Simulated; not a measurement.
## Ladder of methods for the work function of the (211) face of bcc Ta

Reference value: 4.45 eV (measured, temperature not stated; as tabulated in Tran et al. (2019), arXiv:1902.07811).

```json
[
 {"level (code)": "PBE", "value (eV)": "3.97"},
 {"level (code)": "PBEsol", "value (eV)": "?"},
 {"level (code)": "r²SCAN", "value (eV)": "3.97"}
]
```

Problem. Complete the blanks.

Solution. 
- PBEsol, value (eV): 4.05

Differences against the reference: PBE -0.48 eV, PBEsol -0.40 eV, r²SCAN -0.48 eV.

Closest of the ranked levels: PBEsol (-0.40 eV). Once the reference is moved by up to 0.10 eV (a margin picked here for doubts on the reference and the settings, and for temperature and zero-point motion) and values within 0.033 eV count as equal, the farthest can be r²SCAN (-0.48 eV) or PBE (-0.48 eV). No ranked level lands within 0.2 eV. Even the nearest is off by 0.40 eV.

Density-functional levels without +SOC have no spin–orbit coupling. Computed faces are unreconstructed. Each level is taken at its own relaxed cell. The program's density-functional and Hartree–Fock values are scalar-relativistic unless marked +SOC, with PAW data made under PBE.

Differences are worked out from the printed values.
